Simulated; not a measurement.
In plane-wave PAW r²SCAN, SnTe in the rock salt structure (Fm-3m) relaxes to a = 6.374 Å. Te has 6 nearest neighbours from 3.19 Å (octahedral); Sn has 6 nearest neighbours from 3.19 Å (octahedral). Against the elements it lies at -0.26 eV/atom, with no fitted shifts.

It is gapped at this level: 0.14 eV (direct). The valence maximum lies at L and the conduction minimum at L (4 equivalent valleys). HSE06 on the same cell gives 0.25 eV. Gap from r²SCAN with spin–orbit coupling: 0.09 eV. The electron mass is 0.065, 0.12, 0.12 mₑ (principal values). The hole mass is 0.018, 0.018, 0.068 mₑ (principal values).

An equation-of-state fit gives a bulk modulus of 43.8 GPa. The relaxed-ion elastic constants in GPa are C11 = 126, C12 = 3.7, C44 = 18.4. The elastic constants imply a Debye temperature near 227 K. Bader charges are Te -0.70, Sn +0.70 e.

Measured, for comparison: gap (eV) 0.30 [bulk gap, ARPES or transport; 0 K or low temperature; 4 K; as given in Yoichi Ando, Journal of the Physical Society of Japan (2013), arXiv:1304.5693] against 0.14 (0.09 with spin–orbit coupling); HSE06 0.25; a (Å) 6.316 [room temperature; as given in Ayanesh Maiti, Ankita Singh, Kartik K. Iyer et al., Applied Physics Letters (2022), arXiv:2109.01420] against 6.374; B₀ (GPa) 37.8 [temperature not stated; as given in Cormac Toher, Corey Oses, Jose J. Plata et al., Physical Review Materials (2017), arXiv:1611.05714] against 43.8. The calculation is for a static lattice.

The r²SCAN relaxation kept the symmetry of its start. At this level the phase is dynamically unstable (imaginary phonons). The references are the lowest solids computed at this level, not always the standard phases. Spin–orbit coupling is left out wherever it is not named.

Potentials: the later of the program's two PAW sets.
